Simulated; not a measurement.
Results of HSE06 (plane waves, PAW) for rock-salt BaSe.

Settings: plane-wave cutoff 460 eV, 8×8×8 k mesh, Fermi–Dirac smearing 0.01 eV, scalar-relativistic PAW data made under PBE.

Equation-of-state points:

```json
[
 {"V (Å³/atom)": "34.625", "E − E_lowest (meV/atom)": "12.77"},
 {"V (Å³/atom)": "35.276", "E − E_lowest (meV/atom)": "5.29"},
 {"V (Å³/atom)": "36.448", "E − E_lowest (meV/atom)": "0.00"},
 {"V (Å³/atom)": "37.359", "E − E_lowest (meV/atom)": "2.21"},
 {"V (Å³/atom)": "38.270", "E − E_lowest (meV/atom)": "9.19"}
]
```

Problem. Fit the third-order Birch–Murnaghan equation and give B0 and B′.

Solution. V0 = 36.515 Å³/atom, B0 = 38.0 GPa, B′ = 4.4 (fit to the energies at full precision).

Measured, for comparison: equilibrium volume per atom 35.85 Å³/atom (room temperature, not corrected to a static lattice; as tabulated in Lucero et al. (2012), arXiv:1111.4515). Computed (rounded) less measured: equilibrium volume per atom +1.8 %.

Spin–orbit coupling is not included.
